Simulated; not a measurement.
# C₅H₆O: single points with varied inputs, part 2 of 2

Gaussian basis; the settings change from run to run.

## 8. r2SCAN/aug-cc-pVDZ

Set apart from the defaults: coordinates scaled by 1.25, density fitting with def2-universal-jkfit, D3(BJ) dispersion.

in.yaml reads:

```yaml
crystal:
  periodic: [false, false, false]
  atoms:
    - {symbol: C, position_ang: [-0.566731, -0.549517, 2.247999]}
    - {symbol: C, position_ang: [-0.126579, -0.121183, 0.506769]}
    - {symbol: C, position_ang: [0.974593, -0.763718, -0.610532]}
    - {symbol: C, position_ang: [0.812933, 0.205744, -2.100047]}
    - {symbol: C, position_ang: [-0.373868, 1.362346, -1.773535]}
    - {symbol: O, position_ang: [-0.956650, 1.179994, -0.195215]}
    - {symbol: H, position_ang: [-1.886653, -0.887616, 2.358506]}
    - {symbol: H, position_ang: [0.183522, -1.606936, 2.665783]}
    - {symbol: H, position_ang: [-0.337369, 0.501376, 3.091584]}
    - {symbol: H, position_ang: [1.803589, -1.805221, -0.397387]}
    - {symbol: H, position_ang: [1.490839, 0.057800, -3.255501]}
    - {symbol: H, position_ang: [-0.921250, 2.357932, -2.496047]}
basis:
  gaussian: {orbitals: aug-cc-pVDZ, fitting: {mean_field: def2-universal-jkfit}}
hamiltonian: {xc: {name: r2SCAN}, dispersion: d3bj}
```

Launch:

```bash
$ dft run in.yaml --threads 2 --pin off --events-out ev --progress --plain --max-ram 22528MiB --backend cpu
```

The program printed:

```text
Warning: the engine holds no damping parameters fitted to this dispersion correction and functional, so the run takes those fitted to r2scan beside the three-body term, which d3bj leaves out (hamiltonian.dispersion, under Limitations)
Functional definition: r2SCAN
  name "r2SCAN"
  cite "Furness, Kaplan, Ning, Perdew & Sun, J. Phys. Chem. Lett. 11, 8208 (2020) doi:10.1021/acs.jpclett.0c02405"
  cite "Furness, Kaplan, Ning, Perdew & Sun, J. Phys. Chem. Lett. 11, 9248 (2020) doi:10.1021/acs.jpclett.0c03077"
  parent r2scan
  parameter k0 = 0.174
  parameter k1 = 0.065
  parameter a1 = 4.9479
  exchange = r2scan_x(k0 = k0, k1 = k1, a1 = a1)
  correlation = r2scan_c
560 factors; integrals over basis functions are off by at most 3.9e-1 eV
mean field evaluation 1: about -7305.4682 eV, gradient 5.0e1 eV
mean field evaluation 2: about -7289.0436 eV, gradient 8.9e1 eV
mean field evaluation 4: about -7312.4767 eV, gradient 8.0e0 eV
mean field evaluation 8: about -7312.6741 eV, gradient 2.1e-1 eV
mean field evaluation 16: about -7312.6797 eV, gradient 2.6e-4 eV
mean field -7312.67965189 eV, -268.7360204948 hartree, gradient 1.8e-5 eV, S^2 0.000000; 0 other end points of the search recorded, 0 dependent functions left out
reference -7312.67968529 eV, -268.7360217220 hartree; 22, 22 occupied and 170, 170 virtual orbitals, 560 factors
Total energy: -7312.74803221 eV, -268.7385334249 hartree
```

Run time: 4.1 s. Hardware: 2 threads of AMD EPYC 7R13, shared host.

## 9. rPW86-PBE/def2-mTZVP

Set apart from the defaults: a point charge of 2.00 e beside it.

in.yaml reads:

```yaml
crystal:
  periodic: [false, false, false]
  atoms:
    - {symbol: C, position_ang: [-0.453385, -0.439614, 1.798399]}
    - {symbol: C, position_ang: [-0.101263, -0.096947, 0.405415]}
    - {symbol: C, position_ang: [0.779675, -0.610974, -0.488426]}
    - {symbol: C, position_ang: [0.650347, 0.164595, -1.680038]}
    - {symbol: C, position_ang: [-0.299094, 1.089876, -1.418828]}
    - {symbol: O, position_ang: [-0.765320, 0.943995, -0.156172]}
    - {symbol: H, position_ang: [-1.509323, -0.710093, 1.886804]}
    - {symbol: H, position_ang: [0.146818, -1.285549, 2.132626]}
    - {symbol: H, position_ang: [-0.269896, 0.401101, 2.473267]}
    - {symbol: H, position_ang: [1.442871, -1.444177, -0.317910]}
    - {symbol: H, position_ang: [1.192671, 0.046240, -2.604401]}
    - {symbol: H, position_ang: [-0.737000, 1.886346, -1.996838]}
basis:
  gaussian: {orbitals: def2-mTZVP, point_charges: [{charge: 2.00, position_ang: [5.476, 0.838, -0.518]}]}
hamiltonian: {xc: {name: rPW86-PBE}}
output: {forces: true}
```

Launched as before.

The program printed:

```text
Functional definition: rPW86-PBE
  name "rPW86-PBE"
  cite "Murray, Lee & Langreth, J. Chem. Theory Comput. 5, 2754 (2009) doi:10.1021/ct900365q"
  cite "Perdew, Burke & Ernzerhof, Phys. Rev. Lett. 77, 3865 (1996) doi:10.1103/PhysRevLett.77.3865"
  parent pbe
  exchange = rpw86_x
  correlation = pbe_c
1336 factors; their error is unknown
mean field evaluation 1: about -7331.0821 eV, gradient 8.4e1 eV
mean field evaluation 2: about -7307.3816 eV, gradient 1.2e2 eV
mean field evaluation 4: about -7347.1377 eV, gradient 1.7e1 eV
mean field evaluation 8: about -7347.7598 eV, gradient 1.8e-1 eV
mean field evaluation 16: about -7347.6958 eV, gradient 2.3e-3 eV
mean field -7347.69582884 eV, -270.0228412629 hartree, gradient 2.3e-5 eV, S^2 0.000000; 0 other end points of the search recorded, 0 dependent functions left out
the calculation of the forces begins
reference -7347.69594072 eV, -270.0228453744 hartree; 22, 22 occupied and 115, 115 virtual orbitals, 1336 factors
Total energy: -7347.69594072 eV, -270.0228453744 hartree
Atom 0 at    -0.453385    -0.439614     1.798399 Å, force    -0.027531    -0.067949     0.132623 eV/Å
Atom 1 at    -0.101263    -0.096947     0.405415 Å, force    -0.054654    -0.391011     1.014040 eV/Å
Atom 2 at     0.779675    -0.610974    -0.488426 Å, force     0.784993    -0.220373    -0.159760 eV/Å
Atom 3 at     0.650347     0.164595    -1.680038 Å, force     0.680343    -0.121782    -0.364004 eV/Å
Atom 4 at    -0.299094     1.089876    -1.418828 Å, force    -0.192090     0.771741    -0.794396 eV/Å
Atom 5 at    -0.765320     0.943995    -0.156172 Å, force    -0.625355     0.508414     0.307485 eV/Å
Atom 6 at    -1.509323    -0.710093     1.886804 Å, force    -0.086142    -0.029257     0.051235 eV/Å
Atom 7 at     0.146818    -1.285549     2.132626 Å, force     0.025421    -0.153540     0.091777 eV/Å
Atom 8 at    -0.269896     0.401101     2.473267 Å, force    -0.043714     0.096947     0.119147 eV/Å
Atom 9 at     1.442871    -1.444177    -0.317910 Å, force    -0.024283    -0.354054     0.018366 eV/Å
Atom 10 at     1.192671     0.046240    -2.604401 Å, force    -0.052542    -0.100841    -0.300043 eV/Å
Atom 11 at    -0.737000     1.886346    -1.996838 Å, force    -0.120047     0.073397    -0.106858 eV/Å
Dipole moment:    -0.411598    -0.075322     0.151640 e Å
```

Wall time 4.3 s (2 threads of AMD EPYC 7R13, shared host).

Largest force 1.124 eV/Å, dipole 2.14 D.

## 10. SVWN5/pcseg-2

in.yaml, as its differences from that of step 9:

```diff
@@ -16,4 +16,3 @@
 basis:
-  gaussian: {orbitals: def2-mTZVP, point_charges: [{charge: 2.00, position_ang: [5.476, 0.838, -0.518]}]}
-hamiltonian: {xc: {name: rPW86-PBE}}
-output: {forces: true}
+  gaussian: {orbitals: pcseg-2}
+hamiltonian: {xc: {name: SVWN5}}
```

The command is unchanged.

The program printed:

```text
Functional definition: SVWN5
  name "SVWN5"
  cite "Dirac, Proc. Camb. Phil. Soc. 26, 376 (1930) doi:10.1017/S0305004100016108"
  cite "Slater, Phys. Rev. 81, 385 (1951) doi:10.1103/PhysRev.81.385"
  cite "Vosko, Wilk & Nusair, Can. J. Phys. 58, 1200 (1980) doi:10.1139/p80-159"
  exchange = slater_x
  correlation = vwn5_c
1266 factors; their error is unknown
mean field evaluation 1: about -7251.9474 eV, gradient 8.5e1 eV
mean field evaluation 2: about -7227.7196 eV, gradient 1.2e2 eV
mean field evaluation 4: about -7268.1595 eV, gradient 2.0e1 eV
mean field evaluation 8: about -7268.9850 eV, gradient 2.0e-1 eV
mean field evaluation 16: about -7268.9034 eV, gradient 8.6e-4 eV
mean field -7268.90339303 eV, -267.1272726543 hartree, gradient 1.5e-5 eV, S^2 0.000000; 0 other end points of the search recorded, 0 dependent functions left out
reference -7268.90344095 eV, -267.1272744154 hartree; 22, 22 occupied and 242, 242 virtual orbitals, 1266 factors
Total energy: -7268.90344095 eV, -267.1272744154 hartree
```

Wall time 1.7 s (2 threads of AMD EPYC 7R13, shared host).

## 11. The runs in one table

```tsv
level	charge	multiplicity	geometry	functions	energy (eV)	time
BLYP/def2-TZVPD	0	3	relaxed	279	-7325.742	17 s
BLYP/6-31++G**	0	3	relaxed	150	-7322.662	12 s
wB97/def2-TZVP	0	1	relaxed	222	-7330.544	8.5 s
B2PLYP/ANO-RCC-VTZP	1	2	relaxed	264	-7321.326	76 s
B3LYP5/pcseg-2	0	1	relaxed	264	-7327.786	23 s
CCSD/6-31++G**	-1	2	relaxed	150	-7307.635	60 s
r2SCAN/aug-cc-pVDZ	0	1	scaled	192	-7312.748	4.1 s
rPW86-PBE/def2-mTZVP	0	1	relaxed, point charge	137	-7347.696	4.3 s
SVWN5/pcseg-2	0	1	relaxed	264	-7268.903	1.7 s
```

## 12. Outcome

This closing draws on all 2 parts.

| quantity | value |
| --- | --- |
| runs | 9 |
| quickest | SVWN5/pcseg-2, 1.7 s |
| slowest | B2PLYP/ANO-RCC-VTZP, 76 s |
| spread of total energies, same state and geometry | 61.6 eV |

What this shows: B2PLYP/ANO-RCC-VTZP took 44 times as long as SVWN5/pcseg-2. The jobs differ in tasks and options as well as level. Total energies at one charge and spin differ by 62 eV between levels, so only differences within one level mean anything. At the PBE0-D4/def2-TZVP geometry and in the same state, runs without warnings or point charges leave forces up to 0.35 eV/Å (wB97/def2-TZVP).
